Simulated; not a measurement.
Task: CuCl (zinc blende, F-43m) is relaxed with plane-wave PAW HSE06. What lattice parameters of the conventional cell result?

Result: a = 5.449 Å.

Task: Is it a metal or does it have a gap at this level?

Result: A gap of 2.33 eV, direct.

Measured, for comparison: gap (eV) 3.39 [0 K or low temperature; 2 K; as given in arXiv:1206.3780] against 2.33; a (Å) 5.409 [0 K or low temperature; extrapolated to low temperature; as given in arXiv:1206.3780] against 5.449. The calculation is for a static lattice.

Symmetry was held in the HSE06 relaxation. The run is not spin-polarised. The hybrid was solved on a coarse mesh, the path and, where they were found, the r²SCAN edge points; its band edges are the extreme levels among these.

Potentials: the earlier of the program's two PAW sets. The files were generated under PBE; for other functionals the program regenerates the frozen cores, and for LDA and PBEsol the local potential too.
